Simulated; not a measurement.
A calculation on 1T (CdI2-type) SnS2 returned lattice constant a 3.661 Å, lattice parameter c 6.741 Å, equilibrium volume per atom 26.08 Å³/atom.

For reference: lattice constant a 3.646 Å (measured, room temperature, no zero-point or thermal correction, sources range from 3.640 to 3.650; as tabulated in Lima et al. (2018), arXiv:1803.05430); lattice parameter c 5.893 Å (measured, room temperature, no zero-point or thermal correction; as tabulated in Lima et al. (2018), arXiv:1803.05430).

Question: Which level of theory produced these numbers?
A. PBE-D4
B. HSE06
C. PBE
D. PBEsol+SOC

Answer: B, HSE06

The others give: PBE 3.702 Å, 6.983 Å, 27.64 Å³/atom; PBE-D4 3.668 Å, 5.802 Å, 22.54 Å³/atom; PBEsol+SOC 3.650 Å, 6.065 Å, 23.35 Å³/atom.

Unless a cell is named, each level is at its own relaxed cell (HSE06 26.08, PBE 27.64, PBE-D4 22.54, PBEsol+SOC 23.35 Å³/atom).

Caveats: the cell comes from a level without a dispersion term, which matters for the spacing of layers, chains or molecules (PBE, PBEsol+SOC, HSE06). The program's density-functional and Hartree–Fock values are scalar-relativistic unless marked +SOC, with PAW data made under PBE.
